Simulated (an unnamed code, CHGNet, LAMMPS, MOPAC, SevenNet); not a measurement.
**Zone-centre TO phonon frequency of 3C-SiC: levels of theory against measurement**

Reference value: 796 cm⁻¹ (measured, temperature not stated, no zero-point or thermal correction; as tabulated in Wang et al. (1996), arXiv:mtrl-th/9510002).

```json
[
 {"level (code)": "EDIP SiC.edip (LAMMPS)", "value (cm⁻¹)": "1094", "cell (Å³/atom)": "10.38"},
 {"level (code)": "PM7 semi-empirical Hartree-Fock (MOPAC) (MOPAC)", "value (cm⁻¹)": "799", "cell (Å³/atom)": "11.25"},
 {"level (code)": "CHGNet-r²SCAN (CHGNet)", "value (cm⁻¹)": "[?]", "cell (Å³/atom)": "10.32"},
 {"level (code)": "SevenNet-0 (SevenNet)", "value (cm⁻¹)": "720", "cell (Å³/atom)": "10.49"},
 {"level (code)": "LDA (unnamed code)", "value (cm⁻¹)": "798", "cell (Å³/atom)": "10.14"},
 {"level (code)": "PBE (unnamed code)", "value (cm⁻¹)": "[?]", "cell (Å³/atom)": "10.50"},
 {"level (code)": "r²SCAN (unnamed code)", "value (cm⁻¹)": "798", "cell (Å³/atom)": "10.33"}
]
```

### Question
Some entries are withheld; supply them.

### Answer

- CHGNet-r²SCAN (CHGNet), value (cm⁻¹): 266
- PBE (unnamed code), value (cm⁻¹): 775

Differences against the reference: EDIP SiC.edip +37 %, PM7 semi-empirical Hartree-Fock (MOPAC) +0.4 %, CHGNet-r²SCAN -67 %, SevenNet-0 -9.5 %, LDA +0.3 %, PBE -2.6 %, r²SCAN +0.3 %.

Leaving aside EDIP SiC.edip, which can be fitted to such values or carry a doubt: Nearest, and too close to rank with a margin of 3.0 % (twice that across the reference) picked here for doubts on the reference and the settings, and for temperature and zero-point motion: LDA (+0.3 %), r²SCAN (+0.3 %), PM7 semi-empirical Hartree-Fock (MOPAC) (+0.4 %), PBE (-2.6 %). CHGNet-r²SCAN (-67 %) lies farthest from it. Within 5 %: PM7 semi-empirical Hartree-Fock (MOPAC), LDA, PBE, r²SCAN.

The reference has no zero-point or thermal correction, while the calculations are for a static lattice, so the differences are not the levels' errors alone.  PM7 semi-empirical Hartree-Fock (MOPAC): the method was fitted mainly to molecules. PM7 semi-empirical Hartree-Fock (MOPAC): the run uses a supercell at the zone centre in place of a k mesh. Each level is taken at its own relaxed cell. Cutoffs and k meshes differ between the levels. The unnamed code's density-functional and Hartree–Fock values are scalar-relativistic unless marked +SOC, with PAW data made under PBE.

Empirical potentials (EDIP SiC.edip) are fitted to chosen data, which need not cover the solid at hand: agreement can be built in, and what lay outside the fit can be far off. Machine-learned potentials (CHGNet-r²SCAN, SevenNet-0) are trained on DFT data, which may include these solids.

Differences are worked out from the printed values.
